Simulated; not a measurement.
**B₂ (singlet): wave-function methods side by side at distance B1–B2 = 1.315 Å, cc-pVTZ**

Aim: climb from Hartree-Fock through coupled cluster and multireference methods for B₂ (singlet) at one geometry and basis, and see what each rung misses.

Computed with an electronic-structure code, Gaussian basis. Level: cc-pVTZ, core rule «outside noble gas», up to 2 orbitals frozen.

The runs, in order: UHF; CCSD(T) on RHF; CCSD(T) on UHF; BCCD(T) on RHF; CISD; CCSDT(Q) on RHF; CCSDT(Q) on UHF; CCSDTQ on RHF; CASSCF and MRCISD+Q, 2 electrons in 2 orbitals; CASSCF and NEVPT2, 2 electrons in 2 orbitals; CASSCF and MRCISD+Q, 6 electrons in 8 orbitals; CASSCF and NEVPT2, 6 electrons in 8 orbitals; Full CI; Full CI in the symmetry of the determinant.

2 further runs of the same task are left out: 2 for a known fault of the program.

### Step 1. The geometry

The geometry derives from a PBE0/def2-TZVP stationary point (not a proven minimum). One bond is set to the value named and the two fragments are kept rigid.

2 atoms, charge 0, spin multiplicity 1.

Atoms are counted from 1 here; the program's logs count them from 0.

Bond lengths: B1–B2 1.315 Å.

In the tables R marks a restricted determinant and U an unrestricted one; 'pair' is the active space of 2 electrons in 2 orbitals; 'valence' is the active space of 6 electrons in 8 orbitals; energies count from the table's Hartree-Fock row.

### Step 2. UHF

in.yaml

```yaml
crystal:
  periodic: [false, false, false]
  atoms:
    - {symbol: B, position_ang: [0.000000, 0.000000, 0.000000]}
    - {symbol: B, position_ang: [0.000000, 0.000000, 1.315000]}
basis:
  gaussian: {orbitals: cc-pVTZ}
magnetization: {spin_polarized: true, initial_magnetization: 0}
hamiltonian: {xc: hf}
output: {orbitals: {seedname: orbitals}}
```

Command:

```
$ dft run in.yaml --threads 1 --pin off --events-out ev --progress --plain --max-ram 4096MiB --backend cpu
```

Output:

```text
Functional definition: HF
  name "HF"
  cite "Fock, Z. Phys. 61, 126 (1930) doi:10.1007/BF01340294"
  parent pbe
  exchange = exact_x
  correlation = 0
506 factors; their error is unknown
mean field evaluation 1: about -1332.1732 eV, gradient 5.6e0 eV
mean field evaluation 2: about -1332.5050 eV, gradient 2.2e0 eV
mean field evaluation 4: about -1332.5657 eV, gradient 1.1e-1 eV
mean field evaluation 8: about -1332.5841 eV, gradient 8.9e-5 eV
mean field evaluation 16: about -1332.8231 eV, gradient 1.7e0 eV
mean field evaluation 32: about -1334.3710 eV, gradient 4.7e0 eV
mean field evaluation 64: about -1336.0476 eV, gradient 8.9e-1 eV
mean field evaluation 96: about -1332.2985 eV, gradient 2.5e0 eV
mean field -1336.10277613 eV, -49.1008713797 hartree, gradient 6.8e-6 eV, S^2 1.970967; 6 other end points of the search recorded, 0 dependent functions left out
reference -1336.10277613 eV, -49.1008713797 hartree; 5, 5 occupied and 55, 55 virtual orbitals, 506 factors
Total energy: -1336.10277613 eV, -49.1008713797 hartree
```

Run time: 0.66 s. Hardware: 1 thread of AMD EPYC 7R13, shared host.

From the report: ⟨S²⟩ of the determinant 1.971 (pure singlet: 0.00). The determinant is far from a pure spin state, so its energy mixes those of several spin states (harmless only where they are near-degenerate, as at dissociation).

The unrestricted solution breaks the spin symmetry, so the restricted determinant is unstable here.

### Step 3. CCSD(T) on RHF

in.yaml

```yaml
crystal:
  periodic: [false, false, false]
  atoms:
    - {symbol: B, position_ang: [0.000000, 0.000000, 0.000000]}
    - {symbol: B, position_ang: [0.000000, 0.000000, 1.315000]}
basis:
  gaussian: {orbitals: cc-pVTZ}
magnetization: {spin_polarized: false}
correlation: {method: ccsd_t, electrons: outside_noble_gas}
output: {forces: true}
```

Same command.

Output (excerpt; [...] marks lines left out):

```text
Functional definition: HF
  name "HF"
  cite "Fock, Z. Phys. 61, 126 (1930) doi:10.1007/BF01340294"
  parent pbe
[...]
356 factors; integrals over basis functions are off by at most 1.3e-3 eV
[...]
mean field -1332.58405609 eV, -48.9715608033 hartree, gradient 2.3e-6 eV, S^2 0.000000; 8 other end points of the search recorded, 0 dependent functions left out; unrestricted orbitals would lower it
determinant -1332.58405609 eV, -48.9715608033 hartree, with singles and doubles -1338.49978440 eV, -49.1889598089 hartree
determinant -1331.33560501 eV, -48.9256810723 hartree, with singles and doubles -1335.95194651 eV, -49.0953284936 hartree
determinant -1331.17585017 eV, -48.9198101902 hartree, with singles and doubles -1336.57062744 eV, -49.1180645984 hartree
[...]
unrestricted determinant -1336.10277999 eV, -49.1008715218 hartree, S^2 1.9710
2 core orbitals not correlated: weight in the atoms' cores, before any rotation towards them, 1.000 or more for the frozen orbitals, at most 0.000 for the correlated occupied ones
reference -1332.58405609 eV, -48.9715608033 hartree; 3, 3 occupied and 55, 55 virtual orbitals, 356 factors
second order -4.96431940 eV of doubles, -0.00000000 eV of singles
cycle   1  -5.22149967 eV  change   -5.2e-1 eV  update   1.1e-1
[...]
cycle  18  -5.92369653 eV  change    1.4e-6 eV  update   2.0e-7
perturbative correction -0.53090325 eV, -0.0195103347 hartree
WARN: these amplitudes may be one of several solutions (largest doubles amplitude 0.38, level shift 1.05 eV)
[...]
Total energy: -1339.03865587 eV, -49.2087629704 hartree
Atom 0 at     0.000000     0.000000     0.000000 Å, force     0.000000     0.000000   -13.851673 eV/Å
Atom 1 at     0.000000     0.000000     1.315000 Å, force     0.000000     0.000000    13.851673 eV/Å
Dipole moment:     0.000000     0.000000     0.000000 e Å
```

It took 2.5 s on 1 thread of AMD EPYC 7R13, shared host.

From the report: correlation -6.4546 eV; T1 0.037; largest double amplitude 0.38. The report flags that the cluster equations may have other roots.

### Step 4. CCSD(T) on UHF

in.yaml, as its differences from that of step 3:

```diff
@@ -7,3 +7,3 @@
   gaussian: {orbitals: cc-pVTZ}
-magnetization: {spin_polarized: false}
+magnetization: {spin_polarized: true, initial_magnetization: 0}
 correlation: {method: ccsd_t, electrons: outside_noble_gas}
```

Launched as before.

Output (excerpt; [...] marks lines left out):

```text
Functional definition: HF
  name "HF"
  cite "Fock, Z. Phys. 61, 126 (1930) doi:10.1007/BF01340294"
  parent pbe
[...]
356 factors; integrals over basis functions are off by at most 1.3e-3 eV
[...]
mean field -1336.10278000 eV, -49.1008715219 hartree, gradient 2.0e-6 eV, S^2 1.970967; 18 other end points of the search recorded, 0 dependent functions left out
determinant -1336.10278000 eV, -49.1008715219 hartree, with singles and doubles -1339.38017688 eV, -49.2213136360 hartree
determinant -1335.31429650 eV, -49.0718952880 hartree, with singles and doubles -1338.94398872 eV, -49.2052840166 hartree
determinant -1333.56419151 eV, -49.0075801158 hartree, with singles and doubles -1337.88746986 eV, -49.1664576648 hartree
determinant -1333.46197178 eV, -49.0038236099 hartree, with singles and doubles -1337.71860776 eV, -49.1602520971 hartree
[...]
2 core orbitals not correlated: weight in the atoms' cores, before any rotation towards them, 1.000 or more for the frozen orbitals, at most 0.000 for the correlated occupied ones
reference -1336.10278000 eV, -49.1008715219 hartree; 3, 3 occupied and 55, 55 virtual orbitals, 356 factors
second order -2.45183443 eV of doubles, -0.00000000 eV of singles
cycle   1  -3.29735405 eV  change   -1.2e-6 eV  update   2.5e-6
[...]
cycle   5  -3.29736348 eV  change   -1.3e-6 eV  update   5.2e-7
perturbative correction -0.26393721 eV, -0.0096995135 hartree
WARN: the results are in doubt because among natural orbitals full CI differs from the method by +0.705 eV
[...]
Total energy: -1339.66408068 eV, -49.2317469082 hartree
Atom 0 at     0.000000     0.000000     0.000000 Å, force     0.000000    -0.000000   -12.407502 eV/Å
Atom 1 at     0.000000     0.000000     1.315000 Å, force    -0.000000     0.000000    12.407502 eV/Å
Dipole moment:     0.000000    -0.000000     0.000000 e Å
In doubt: among natural orbitals full CI differs from the method by +0.705 eV
```

It took 11 s on 1 thread of AMD EPYC 7R13, shared host; peak memory 0.26 GiB.

From the report: ⟨S²⟩ of the determinant 1.971 (pure singlet: 0.00); correlation -3.5613 eV; T1 0.042; largest double amplitude 0.18. The determinant is far from a pure spin state, so its energy mixes those of several spin states (harmless only where they are near-degenerate, as at dissociation). The program marks this result as in doubt; its last lines say why.

### Step 5. BCCD(T) on RHF

in.yaml

```yaml
crystal:
  periodic: [false, false, false]
  atoms:
    - {symbol: B, position_ang: [0.000000, 0.000000, 0.000000]}
    - {symbol: B, position_ang: [0.000000, 0.000000, 1.315000]}
basis:
  gaussian: {orbitals: cc-pVTZ}
magnetization: {spin_polarized: false}
correlation: {method: bccd_t, electrons: outside_noble_gas}
```

The command is unchanged.

Output (excerpt; [...] marks lines left out):

```text
Functional definition: HF
  name "HF"
  cite "Fock, Z. Phys. 61, 126 (1930) doi:10.1007/BF01340294"
  parent pbe
[...]
356 factors; integrals over basis functions are off by at most 1.3e-3 eV
[...]
mean field -1332.58405609 eV, -48.9715608033 hartree, gradient 2.3e-6 eV, S^2 0.000000; 8 other end points of the search recorded, 0 dependent functions left out; unrestricted orbitals would lower it
determinant -1332.58405609 eV, -48.9715608033 hartree, with singles and doubles -1338.49978440 eV, -49.1889598089 hartree
determinant -1331.33560501 eV, -48.9256810723 hartree, with singles and doubles -1335.95194651 eV, -49.0953284936 hartree
determinant -1331.17585017 eV, -48.9198101902 hartree, with singles and doubles -1336.57062744 eV, -49.1180645984 hartree
[...]
unrestricted determinant -1336.10277999 eV, -49.1008715218 hartree, S^2 1.9710
2 core orbitals not correlated: weight in the atoms' cores, before any rotation towards them, 1.000 or more for the frozen orbitals, at most 0.000 for the correlated occupied ones
reference -1332.58405609 eV, -48.9715608033 hartree; 3, 3 occupied and 55, 55 virtual orbitals, 356 factors
second order -4.96431940 eV of doubles, -0.00000000 eV of singles
cycle   1  -5.25335261 eV  change   -5.6e-1 eV  update   1.1e-1
[...]
cycle  15  -5.89199859 eV  change    3.2e-6 eV  update   3.0e-6
perturbative correction -0.55843294 eV, -0.0205220321 hartree
WARN: these amplitudes may be one of several solutions (largest doubles amplitude 0.39, level shift 1.05 eV)
Total energy: -1339.03448762 eV, -49.2086097899 hartree
```

Wall time 2 s (1 thread of AMD EPYC 7R13, shared host).

From the report: correlation -6.4504 eV; largest double amplitude 0.39. The report flags that the cluster equations may have other roots.

### Step 6. CISD

in.yaml

```yaml
crystal:
  periodic: [false, false, false]
  atoms:
    - {symbol: B, position_ang: [0.000000, 0.000000, 0.000000]}
    - {symbol: B, position_ang: [0.000000, 0.000000, 1.315000]}
basis:
  gaussian: {orbitals: cc-pVTZ}
correlation: {active_space: {ras: {orbitals: [3, 0, 55], electrons: 6, max_holes: 2, max_particles: 2}, fixed_orbitals: true}}
```

The command is unchanged.

Output:

```text
Functional definition: HF
  name "HF"
  cite "Fock, Z. Phys. 61, 126 (1930) doi:10.1007/BF01340294"
  parent pbe
  exchange = exact_x
  correlation = 0
356 factors; integrals over basis functions are off by at most 1.3e-3 eV
mean field evaluation 1: about -1332.1919 eV, gradient 7.9e0 eV
mean field evaluation 2: about -1332.1918 eV, gradient 7.9e0 eV
mean field evaluation 4: about -1332.5812 eV, gradient 5.7e-1 eV
mean field evaluation 8: about -1332.5841 eV, gradient 3.5e-4 eV
mean field evaluation 16: about -1332.5841 eV, gradient 1.1e-3 eV
mean field evaluation 32: about -1332.5724 eV, gradient 3.0e-1 eV
mean field -1332.58405609 eV, -48.9715608033 hartree, gradient 2.3e-6 eV, S^2 0.000000; 7 other end points of the search recorded, 0 dependent functions left out
reference -1332.58405609 eV, -48.9715608033 hartree; 5, 5 occupied and 55, 55 virtual orbitals, 356 factors
state -1337.97900810 eV, -49.1698216329 hartree
Total energy: -1337.97900810 eV, -49.1698216329 hartree
```

Run time: 1.8 s. Hardware: 1 thread of AMD EPYC 7R13, shared host.

From the report: 4,932 determinants.

### Step 7. CCSDT(Q) on RHF

in.yaml

```yaml
crystal:
  periodic: [false, false, false]
  atoms:
    - {symbol: B, position_ang: [0.000000, 0.000000, 0.000000]}
    - {symbol: B, position_ang: [0.000000, 0.000000, 1.315000]}
basis:
  gaussian: {orbitals: cc-pVTZ}
magnetization: {spin_polarized: false}
correlation: {method: ccsdt_q, electrons: outside_noble_gas}
```

The command is unchanged.

Output (excerpt; [...] marks lines left out):

```text
Functional definition: HF
  name "HF"
  cite "Fock, Z. Phys. 61, 126 (1930) doi:10.1007/BF01340294"
  parent pbe
[...]
694 factors; integrals over basis functions are off by at most 8.2e-8 eV
[...]
mean field -1332.58406111 eV, -48.9715609880 hartree, gradient 4.4e-6 eV, S^2 0.000000; 8 other end points of the search recorded, 0 dependent functions left out; unrestricted orbitals would lower it
determinant -1332.58406111 eV, -48.9715609880 hartree, with singles and doubles -1338.49978633 eV, -49.1889598798 hartree
determinant -1331.33560395 eV, -48.9256810335 hartree, with singles and doubles -1335.95194711 eV, -49.0953285155 hartree
determinant -1331.17586202 eV, -48.9198106259 hartree, with singles and doubles -1336.57059761 eV, -49.1180635022 hartree
[...]
unrestricted determinant -1336.10279116 eV, -49.1008719321 hartree, S^2 1.9710
2 core orbitals not correlated: weight in the atoms' cores, before any rotation towards them, 1.000 or more for the frozen orbitals, at most 0.000 for the correlated occupied ones
reference -1332.58406111 eV, -48.9715609880 hartree; 3, 3 occupied and 55, 55 virtual orbitals, 694 factors
second order -4.96433907 eV of doubles, -0.00000000 eV of singles
cycle   1  -5.22148918 eV  change   -5.2e-1 eV  update   1.3e-1
[...]
cycle  29  -6.53107011 eV  change    1.1e-7 eV  update   8.5e-8
perturbative correction -0.12746233 eV, -0.0046841544 hartree
WARN: these amplitudes may be one of several solutions (largest doubles amplitude 0.54, level shift 1.05 eV)
Total energy: -1339.24259356 eV, -49.2162575419 hartree
```

Run time: 11 s. Hardware: 1 thread of AMD EPYC 7R13, shared host; peak memory 0.28 GiB.

From the report: correlation -6.6585 eV; T1 0.037; largest double amplitude 0.54. The report flags that the cluster equations may have other roots.

### Step 8. CCSDT(Q) on UHF

in.yaml, as its differences from that of step 7:

```diff
@@ -7,3 +7,3 @@
   gaussian: {orbitals: cc-pVTZ}
-magnetization: {spin_polarized: false}
+magnetization: {spin_polarized: true, initial_magnetization: 0}
 correlation: {method: ccsdt_q, electrons: outside_noble_gas}
```

Command:

```
$ dft run in.yaml --threads 2 --pin off --events-out ev --progress --plain --max-ram 24576MiB --backend cuda --devices 0, --max-vram 18GiB
```

Output:

```text
Functional definition: HF
  name "HF"
  cite "Fock, Z. Phys. 61, 126 (1930) doi:10.1007/BF01340294"
  parent pbe
  exchange = exact_x
  correlation = 0
694 factors; integrals over basis functions are off by at most 8.2e-8 eV
mean field evaluation 1: about -1332.1921 eV, gradient 5.6e0 eV
mean field evaluation 2: about -1332.1918 eV, gradient 5.6e0 eV
mean field evaluation 4: about -1332.5812 eV, gradient 4.0e-1 eV
mean field evaluation 8: about -1332.5841 eV, gradient 4.5e-4 eV
mean field evaluation 16: about -1332.7856 eV, gradient 1.3e0 eV
mean field evaluation 32: about -1336.0885 eV, gradient 8.5e-1 eV
mean field evaluation 64: about -1332.5825 eV, gradient 3.2e-1 eV
mean field evaluation 96: about -1333.4581 eV, gradient 4.9e-1 eV
mean field evaluation 128: about -1335.2913 eV, gradient 5.2e-1 eV
mean field evaluation 160: about -1336.0601 eV, gradient 8.1e-1 eV
mean field evaluation 192: about -1336.1009 eV, gradient 2.6e-1 eV
mean field evaluation 224: about -1333.5240 eV, gradient 7.3e-1 eV
mean field evaluation 256: about -1335.3143 eV, gradient 7.6e-3 eV
mean field evaluation 288: about -1335.0066 eV, gradient 4.8e-1 eV
mean field evaluation 320: about -1333.5632 eV, gradient 7.2e-2 eV
mean field evaluation 352: about -1333.4606 eV, gradient 6.8e-2 eV
mean field evaluation 384: about -1333.5642 eV, gradient 5.7e-3 eV
mean field evaluation 416: about -1333.5642 eV, gradient 8.6e-3 eV
mean field evaluation 448: about -1333.4611 eV, gradient 5.4e-2 eV
mean field evaluation 480: about -1333.3161 eV, gradient 1.3e0 eV
mean field evaluation 512: about -1333.4620 eV, gradient 9.0e-3 eV
mean field evaluation 544: about -1333.4522 eV, gradient 2.2e-1 eV
mean field evaluation 576: about -1331.5316 eV, gradient 9.6e0 eV
mean field evaluation 608: about -1333.4303 eV, gradient 3.9e-1 eV
mean field evaluation 640: about -1333.2550 eV, gradient 2.8e0 eV
mean field evaluation 672: about -1333.4539 eV, gradient 5.9e-1 eV
mean field evaluation 704: about -1331.7181 eV, gradient 3.6e-3 eV
mean field evaluation 736: about -1331.1570 eV, gradient 3.9e-1 eV
mean field evaluation 768: about -1331.1759 eV, gradient 5.5e-3 eV
mean field evaluation 800: about -1333.3334 eV, gradient 3.0e0 eV
mean field evaluation 832: about -1332.3403 eV, gradient 8.2e-1 eV
mean field evaluation 864: about -1333.4604 eV, gradient 2.5e-1 eV
mean field evaluation 896: about -1332.3518 eV, gradient 2.4e-1 eV
mean field evaluation 928: about -1333.8023 eV, gradient 2.7e-1 eV
mean field evaluation 960: about -1333.4613 eV, gradient 3.0e-2 eV
mean field evaluation 992: about -1333.4208 eV, gradient 1.4e-1 eV
mean field evaluation 1024: about -1333.4593 eV, gradient 4.9e-2 eV
mean field -1336.10279116 eV, -49.1008719321 hartree, gradient 3.3e-6 eV, S^2 1.970967; 17 other end points of the search recorded, 0 dependent functions left out
determinant -1336.10279116 eV, -49.1008719321 hartree, with singles and doubles -1339.38018699 eV, -49.2213140076 hartree
determinant -1335.31430749 eV, -49.0718956915 hartree, with singles and doubles -1338.94399723 eV, -49.2052843294 hartree
determinant -1333.56420250 eV, -49.0075805196 hartree, with singles and doubles -1337.88747210 eV, -49.1664577470 hartree
determinant -1333.46197783 eV, -49.0038238322 hartree, with singles and doubles -1337.71866033 eV, -49.1602540287 hartree
determinant -1333.46129337 eV, -49.0037986786 hartree, with singles and doubles -1337.72500069 eV, -49.1604870328 hartree
determinant -1333.42141896 eV, -49.0023333213 hartree, with singles and doubles -1338.08239257 eV, -49.1736209423 hartree
determinant -1336.10279116 eV, -49.1008719321 hartree, with singles and doubles -1339.40013560 eV, -49.2220471053 hartree
determinant -1335.31430749 eV, -49.0718956915 hartree, with singles and doubles -1339.04588315 eV, -49.2090285680 hartree
determinant -1333.56420250 eV, -49.0075805196 hartree, with singles and doubles -1337.86539321 eV, -49.1656463627 hartree
determinant -1333.46197783 eV, -49.0038238322 hartree, with singles and doubles -1337.63642458 eV, -49.1572319207 hartree
determinant -1333.46129337 eV, -49.0037986786 hartree, with singles and doubles -1337.63889381 eV, -49.1573226633 hartree
determinant -1333.42141896 eV, -49.0023333213 hartree, with singles and doubles -1338.01535237 eV, -49.1711572602 hartree
determinant -1335.01285019 eV, -49.0608173405 hartree, with singles and doubles -1338.61017450 eV, -49.1930165705 hartree
determinant -1333.80371698 eV, -49.0163825145 hartree, with singles and doubles -1339.12153441 eV, -49.2118087002 hartree
determinant -1332.58406111 eV, -48.9715609880 hartree, with singles and doubles -1338.50043667 eV, -49.1889837794 hartree
2 core orbitals not correlated: weight in the atoms' cores, before any rotation towards them, 1.000 or more for the frozen orbitals, at most 0.000 for the correlated occupied ones
[... 1 line left out ...]
second order -2.45183751 eV of doubles, -0.00000000 eV of singles
[... 347 lines left out ...]
the amplitudes didn't converge, or were refused; trying again from the screening CCSD amplitudes
[... 322 lines left out ...]
Error: not converged in 300 cycles: update norm 7.854e-3, energy change -4.968e-3 eV, smallest ratio of the change in the update to the step in singles and doubles: 7.6e-6
```

It took 59 s on 1 × H100 (card shared with other runs) with 2 threads of AMD EPYC 7R13, shared host; peak host memory 0.81 GiB.

The run did not converge; it gives no energy for the table.

### Step 9. CCSDTQ on RHF

in.yaml

```yaml
crystal:
  periodic: [false, false, false]
  atoms:
    - {symbol: B, position_ang: [0.000000, 0.000000, 0.000000]}
    - {symbol: B, position_ang: [0.000000, 0.000000, 1.315000]}
basis:
  gaussian: {orbitals: cc-pVTZ}
magnetization: {spin_polarized: false}
correlation: {method: ccsdtq, electrons: outside_noble_gas}
```

The command is unchanged.

Output (excerpt; [...] marks lines left out):

```text
Functional definition: HF
  name "HF"
  cite "Fock, Z. Phys. 61, 126 (1930) doi:10.1007/BF01340294"
  parent pbe
[...]
694 factors; integrals over basis functions are off by at most 8.2e-8 eV
[...]
mean field -1332.58406111 eV, -48.9715609880 hartree, gradient 4.5e-6 eV, S^2 0.000000; 8 other end points of the search recorded, 0 dependent functions left out; unrestricted orbitals would lower it
determinant -1332.58406111 eV, -48.9715609880 hartree, with singles and doubles -1338.49978824 eV, -49.1889599502 hartree
determinant -1331.33560395 eV, -48.9256810335 hartree, with singles and doubles -1335.95194271 eV, -49.0953283537 hartree
determinant -1331.17586202 eV, -48.9198106259 hartree, with singles and doubles -1336.57059396 eV, -49.1180633681 hartree
[...]
unrestricted determinant -1336.10279116 eV, -49.1008719320 hartree, S^2 1.9710
2 core orbitals not correlated: weight in the atoms' cores, before any rotation towards them, 1.000 or more for the frozen orbitals, at most 0.000 for the correlated occupied ones
reference -1332.58406111 eV, -48.9715609880 hartree; 3, 3 occupied and 55, 55 virtual orbitals, 694 factors
second order -4.96433906 eV of doubles, -0.00000000 eV of singles
cycle   1  -5.22149215 eV  change   -5.2e-1 eV  update   1.3e-1
[...]
cycle  37  -6.68095884 eV  change   -1.9e-7 eV  update   1.6e-7
WARN: these amplitudes may be one of several solutions (largest doubles amplitude 0.93, level shift 1.05 eV)
Total energy: -1339.26501996 eV, -49.2170816969 hartree
```

Run time: 17 s. Hardware: 1 × H100 (card shared with other runs) with 2 threads of AMD EPYC 7R13, shared host; peak host memory 0.83 GiB.

From the report: correlation -6.6810 eV; T1 0.037; largest double amplitude 0.93. The report flags that the cluster equations may have other roots.

(Part 1 of 2 ends here.)
